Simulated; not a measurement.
Results of PBEsol+SOC (plane waves, PAW) for bcc Ta.

Settings: plane-wave cutoff 520 eV, 24×24×24 k mesh, Fermi–Dirac smearing 0.05 eV, PAW data made under PBE.

Energies at three volumes about the minimum:

| V (Å³/atom) | E − E_lowest (meV/atom) |
|---|---|
| 17.298 | 4.77 |
| 17.651 | 0.00 |
| 18.004 | 4.37 |

Problem. Fit a parabola by hand: where is the minimum, what lattice constant follows, and what is the bulk modulus?

Solution. Slopes: (0.00 − 4.77)/(17.651 − 17.298) = -13.513 and (4.37 − 0.00)/(18.004 − 17.651) = 12.380 meV/Å³. Curvature E″ = 2 × (12.380 − (-13.513))/(18.004 − 17.298) = 73.351 meV/Å⁶. From the middle of the first interval, the slope vanishes at V0 = 17.4745 − (-13.513)/73.351 = 17.659 Å³/atom. B = V0 E″ = 17.659 × 73.351 meV/Å³ × 0.1602 GPa per meV/Å³ = 208 GPa. With 2 atoms in the cube, a = (2 × 17.659)^(1/3) = 3.281 Å. The full Birch–Murnaghan fit to all volumes gives V0 = 17.653 Å³/atom and B0 = 207 GPa.

Measured, for comparison: bulk modulus 198 GPa (corrected for temperature and zero-point phonon effects, sources range from 194 to 203; as tabulated in Levämäki et al. (2014), arXiv:1402.3671); lattice constant a 3.299 Å (static lattice: zero-point anharmonic expansion removed; as tabulated in Mejia-Rodriguez and Trickey (2018), arXiv:1807.09216). Computed less measured: bulk modulus +4.5 % (+2.0 % to +7 % over the range).

The program is an electronic-structure code.
